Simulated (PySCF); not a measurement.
PySCF input (M06-L/def2-TZVPD):

```python
from pyscf import gto, scf, dft

mol = gto.M(
    atom='''
    S    -0.00000000   -0.00000000   -0.07925565
    H     0.00000000    0.00000000    1.26809037
    ''',
    basis='def2-tzvpd',
    charge=0,
    spin=1,
    symmetry='C2v',
    verbose=4,
)

mf = dft.UKS(mol, xc='m06l').density_fit(auxbasis='def2-universal-jkfit')
mf.grids.level = 4
mf.conv_tol = 1e-9
mf.max_cycle = 100
mf.max_memory = 1500
mf.kernel()
if not mf.converged:
    mf = mf.newton()
    mf.kernel(mf.make_rdm1())
mf.analyze()
```

Output:

```
PySCF version 2.14.0

[INPUT] verbose = 4
[INPUT] num. atoms = 2
[INPUT] num. electrons = 17
[INPUT] charge = 0
[INPUT] spin (= nelec alpha-beta = 2S) = 1
[INPUT] symmetry C2v subgroup None
[INPUT] Mole.unit = angstrom
[INPUT] Symbol           X                Y                Z      unit          X                Y                Z       unit  Magmom
[INPUT]  1 S      0.000000000000   0.000000000000  -0.079255650000 AA    0.000000000000   0.000000000000  -0.149771472324 Bohr   0.0
[INPUT]  2 H      0.000000000000   0.000000000000   1.268090370000 AA    0.000000000000   0.000000000000   2.396343500498 Bohr   0.0

nuclear repulsion = 6.28408385747857
point group symmetry = Coov, use subgroup C2v
symmetry origin: [ 0.00000000e+00  0.00000000e+00 -3.33481081e-09]
symmetry axis x: [1. 0. 0.]
symmetry axis y: [0. 1. 0.]
symmetry axis z: [0. 0. 1.]
num. orbitals of irrep A1 = 25
num. orbitals of irrep A2 = 4
num. orbitals of irrep B1 = 13
num. orbitals of irrep B2 = 13
number of shells = 21
number of NR pGTOs = 83
number of NR cGTOs = 55
basis = def2-tzvpd
ecp = {}

******** <class 'pyscf.df.df_jk.DFSymAdaptedUKS'> ********
method = DFSymAdaptedUKS
initial guess = minao
damping factor = 0
level_shift factor = 0
DIIS = <class 'pyscf.scf.diis.CDIIS'>
diis_start_cycle = 1
diis_space = 8
diis_damp = 0
SCF conv_tol = 1e-09
SCF conv_tol_grad = None
SCF max_cycles = 100
direct_scf = False
number electrons alpha = 9  beta = 8
XC library pyscf.dft.libxc version 7.1.2
    S. Lehtola, C. Steigemann, M. J. T. Oliveira, and M. A. L. Marques,  SoftwareX 7, 1–5 (2018)
XC functionals = m06l
    Y. Zhao and D. G. Truhlar,  J. Chem. Phys. 125, 194101 (2006)
    Y. Zhao and D. G. Truhlar,  J. Chem. Phys. 125, 194101 (2006)
    Y. Zhao and D. G. Truhlar,  Theor. Chem. Acc. 120, 215 (2008)
radial grids:
    Treutler-Ahlrichs [JCP 102, 346 (1995); DOI:10.1063/1.469408] (M4) radial grids

becke partition: Becke, JCP 88, 2547 (1988); DOI:10.1063/1.454033
pruning grids: <function nwchem_prune>
grids dens level: 4
symmetrized grids: C2v
atomic radii adjust function: <function treutler_atomic_radii_adjust>
small_rho_cutoff = 0
Freeze 0 electrons in irreps []
    17 free electrons in irreps A1 A2 B1 B2
[...]
beta  HOMO (B1) = -0.22995971913266  LUMO (B2) = -0.200901278391648
  HOMO = -0.229959719133  LUMO = -0.200901278392  gap/eV = 0.79072
Extra cycle  E= -398.745570367295  delta_E= -1.65e-12  |g|= 5.42e-07  |ddm|= 2.81e-06
converged SCF energy = -398.745570367295  <S^2> = 0.75609792  2S+1 = 2.0060887
**** SCF Summaries ****
Total Energy =                        -398.745570367294874
Nuclear Repulsion Energy =               6.284083857478572
One-electron Energy =                 -562.871896366188025
Two-electron Energy =                  157.842242141414602
Two-electron Coulomb Energy =          183.862517524734301
DFT Exchange-Correlation Energy =      -26.020275383319692
HOMO-LUMO gap [eV] =                     0.790720448142989
Wave-function symmetry = B2
alpha occupancy for each irrep:     A1   A2   B1   B2
                                     5    0    2    2
beta  occupancy for each irrep:     A1   A2   B1   B2
                                     5    0    2    1
**** MO energy ****
alpha MO #1 (A1 #1), energy= -88.5622587534786 occ= 1
alpha MO #2 (A1 #2), energy= -7.92007526473536 occ= 1
alpha MO #3 (B2 #1), energy= -5.83865875166447 occ= 1
alpha MO #4 (A1 #3), energy= -5.82890427424741 occ= 1
alpha MO #5 (B1 #1), energy= -5.81945205134582 occ= 1
alpha MO #6 (A1 #4), energy= -0.705456469630096 occ= 1
alpha MO #7 (A1 #5), energy= -0.388139182192337 occ= 1
alpha MO #8 (B2 #2), energy= -0.293264543257324 occ= 1
alpha MO #9 (B1 #2), energy= -0.252090193779056 occ= 1
alpha MO #10 (A1 #6), energy= -0.004448860828699 occ= 0
alpha MO #11 (A1 #7), energy= 0.0416392330921011 occ= 0
alpha MO #12 (B2 #3), energy= 0.0418811027861459 occ= 0
alpha MO #13 (B1 #3), energy= 0.054115460458604 occ= 0
alpha MO #14 (A1 #8), energy= 0.0544756348487945 occ= 0
alpha MO #15 (B2 #4), energy= 0.126033018029178 occ= 0
alpha MO #16 (B1 #4), energy= 0.134906819468998 occ= 0
alpha MO #17 (A1 #9), energy= 0.145207880633691 occ= 0
alpha MO #18 (A2 #1), energy= 0.145239729218376 occ= 0
alpha MO #19 (A1 #10), energy= 0.208229311036092 occ= 0
alpha MO #20 (A1 #11), energy= 0.241293006036326 occ= 0
alpha MO #21 (B2 #5), energy= 0.278053060413521 occ= 0
alpha MO #22 (B1 #5), energy= 0.282971136210534 occ= 0
alpha MO #23 (A1 #12), energy= 0.374213715245624 occ= 0
alpha MO #24 (B2 #6), energy= 0.39605406847202 occ= 0
alpha MO #25 (B1 #6), energy= 0.40243267093922 occ= 0
alpha MO #26 (B2 #7), energy= 0.426547443600914 occ= 0
alpha MO #27 (A1 #13), energy= 0.442837902077645 occ= 0
alpha MO #28 (B1 #7), energy= 0.456174307893757 occ= 0
alpha MO #29 (A2 #2), energy= 0.457678424295565 occ= 0
alpha MO #30 (A1 #14), energy= 0.461735893122917 occ= 0
alpha MO #31 (A1 #15), energy= 0.66580966464803 occ= 0
alpha MO #32 (A1 #16), energy= 0.941770309707142 occ= 0
alpha MO #33 (B2 #8), energy= 1.42082157860217 occ= 0
alpha MO #34 (B1 #8), energy= 1.4468158463311 occ= 0
alpha MO #35 (A1 #17), energy= 1.54484552245938 occ= 0
alpha MO #36 (B2 #9), energy= 1.57293192982112 occ= 0
alpha MO #37 (A2 #3), energy= 1.59192076025409 occ= 0
alpha MO #38 (A1 #18), energy= 1.59837752177426 occ= 0
alpha MO #39 (B1 #9), energy= 1.61116439342636 occ= 0
alpha MO #40 (A1 #19), energy= 1.63867562781084 occ= 0
alpha MO #41 (A2 #4), energy= 1.63889996535508 occ= 0
alpha MO #42 (B2 #10), energy= 1.6437816332521 occ= 0
alpha MO #43 (B1 #10), energy= 1.64384333411636 occ= 0
alpha MO #44 (A1 #20), energy= 1.7854410187433 occ= 0
alpha MO #45 (B2 #11), energy= 1.89835161181868 occ= 0
alpha MO #46 (B1 #11), energy= 1.95745295667506 occ= 0
alpha MO #47 (A1 #21), energy= 2.03694605737922 occ= 0
alpha MO #48 (B2 #12), energy= 2.2215044975514 occ= 0
alpha MO #49 (B1 #12), energy= 2.25083897645411 occ= 0
alpha MO #50 (A1 #22), energy= 2.69659474372742 occ= 0
alpha MO #51 (A1 #23), energy= 3.06852869524148 occ= 0
alpha MO #52 (B2 #13), energy= 8.91319133517069 occ= 0
alpha MO #53 (B1 #13), energy= 8.94271892615301 occ= 0
alpha MO #54 (A1 #24), energy= 9.01755601568204 occ= 0
alpha MO #55 (A1 #25), energy= 18.9404612403435 occ= 0
beta  MO #1 (A1 #1), energy= -88.5554907667442 occ= 1
beta  MO #2 (A1 #2), energy= -7.91704567299357 occ= 1
beta  MO #3 (A1 #3), energy= -5.82516463399717 occ= 1
beta  MO #4 (B2 #1), energy= -5.82514203887684 occ= 1
beta  MO #5 (B1 #1), energy= -5.81617408598546 occ= 1
beta  MO #6 (A1 #4), energy= -0.656502513942794 occ= 1
beta  MO #7 (A1 #5), energy= -0.37058018951732 occ= 1
beta  MO #8 (B1 #2), energy= -0.22995971913266 occ= 1
beta  MO #9 (B2 #2), energy= -0.200901278391648 occ= 0
beta  MO #10 (A1 #6), energy= 0.00226742846364658 occ= 0
beta  MO #11 (A1 #7), energy= 0.0394913984929414 occ= 0
beta  MO #12 (B1 #3), energy= 0.0466372513984439 occ= 0
beta  MO #13 (A1 #8), energy= 0.0521866429627731 occ= 0
beta  MO #14 (B2 #3), energy= 0.0590071588735981 occ= 0
beta  MO #15 (B2 #4), energy= 0.128234209406164 occ= 0
beta  MO #16 (B1 #4), energy= 0.133046820533439 occ= 0
beta  MO #17 (A1 #9), energy= 0.14053051360677 occ= 0
beta  MO #18 (A2 #1), energy= 0.150342056632051 occ= 0
beta  MO #19 (A1 #10), energy= 0.202425380448659 occ= 0
beta  MO #20 (A1 #11), energy= 0.242585539796337 occ= 0
beta  MO #21 (B2 #5), energy= 0.279099387101949 occ= 0
beta  MO #22 (B1 #5), energy= 0.280557650622653 occ= 0
beta  MO #23 (A1 #12), energy= 0.372726524614762 occ= 0
beta  MO #24 (B2 #6), energy= 0.388346962476239 occ= 0
beta  MO #25 (B1 #6), energy= 0.399729667270908 occ= 0
beta  MO #26 (A1 #13), energy= 0.448044047482661 occ= 0
beta  MO #27 (B2 #7), energy= 0.462730222701543 occ= 0
beta  MO #28 (B1 #7), energy= 0.465293640069769 occ= 0
beta  MO #29 (A2 #2), energy= 0.492060850776063 occ= 0
beta  MO #30 (A1 #14), energy= 0.510021382272722 occ= 0
beta  MO #31 (A1 #15), energy= 0.665102409277072 occ= 0
beta  MO #32 (A1 #16), energy= 0.943210653592065 occ= 0
beta  MO #33 (B1 #8), energy= 1.43211861974507 occ= 0
beta  MO #34 (B2 #8), energy= 1.43634491877538 occ= 0
beta  MO #35 (A1 #17), energy= 1.56049001622639 occ= 0
beta  MO #36 (B2 #9), energy= 1.58787210980219 occ= 0
beta  MO #37 (A2 #3), energy= 1.60242613844807 occ= 0
beta  MO #38 (B1 #9), energy= 1.60489770529843 occ= 0
beta  MO #39 (A1 #18), energy= 1.60951212919221 occ= 0
beta  MO #40 (A2 #4), energy= 1.68673958341989 occ= 0
beta  MO #41 (A1 #19), energy= 1.69223026845901 occ= 0
beta  MO #42 (B2 #10), energy= 1.71164260284994 occ= 0
beta  MO #43 (B1 #10), energy= 1.71220462299322 occ= 0
beta  MO #44 (A1 #20), energy= 1.78988825682318 occ= 0
beta  MO #45 (B2 #11), energy= 1.9282683917492 occ= 0
beta  MO #46 (B1 #11), energy= 1.94293506992918 occ= 0
beta  MO #47 (A1 #21), energy= 2.02618036842256 occ= 0
```
